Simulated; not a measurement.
System: rock-salt TiC. Method: LDA (plane waves, PAW).

Settings: plane-wave cutoff 520 eV, 26×26×26 k mesh, Fermi–Dirac smearing of width 0.056 eV, no spin polarisation, scalar-relativistic PAW data made under PBE.

Computed at the level's own relaxed cell.

Elastic tensor (GPa, Voigt notation, ions relaxed):

```
  588.3   129.0   129.0     0.0     0.0     0.0
  129.0   588.3   129.0     0.0     0.0     0.0
  129.0   129.0   588.3     0.0     0.0     0.0
    0.0     0.0     0.0   176.9     0.0     0.0
    0.0     0.0     0.0     0.0   176.9     0.0
    0.0     0.0     0.0     0.0     0.0   176.9
```

Problem. Work out the Voigt, Reuss and Hill averages of the bulk and shear moduli, Young's modulus and Poisson's ratio from the printed constants.

Solution. K_V = [C11 + C22 + C33 + 2(C12 + C13 + C23)]/9 = [1764.9 + 2 × 387.0]/9 = 282.1 GPa. G_V = [1764.9 − 387.0 + 3 × 530.7]/15 = 198.0 GPa. From the compliances S = C⁻¹, K_R = 282.1 and G_R = 194.8 GPa. Hill means: K = 282.1, G = 196.4 GPa. E = 9KG/(3K + G) = 478 GPa, ν = (3K − 2G)/(6K + 2G) = 0.22, K/G = 1.44.

Measured, for comparison: elastic constant C11 500 GPa (temperature not stated, no zero-point or thermal correction, sources range from 500 to 514; as tabulated in Jochym et al. (1999), arXiv:1301.6077); elastic constant C12 113 GPa (temperature not stated, no zero-point or thermal correction, sources range from 106 to 113; as tabulated in Jochym et al. (1999), arXiv:1301.6077); elastic constant C44 175 GPa (temperature not stated, no zero-point or thermal correction; as tabulated in Jochym et al. (1999), arXiv:1301.6077). Computed less measured: elastic constant C11 +18 % (+14 % to +18 % over the range), elastic constant C12 +14 % (+14 % to +22 % over the range), elastic constant C44 +1.1 %. A static lattice is as a rule a little smaller and stiffer than an uncorrected measurement, which can account for part of this in the elastic constant C44.

The computed numbers hold no vibrational or temperature effects.
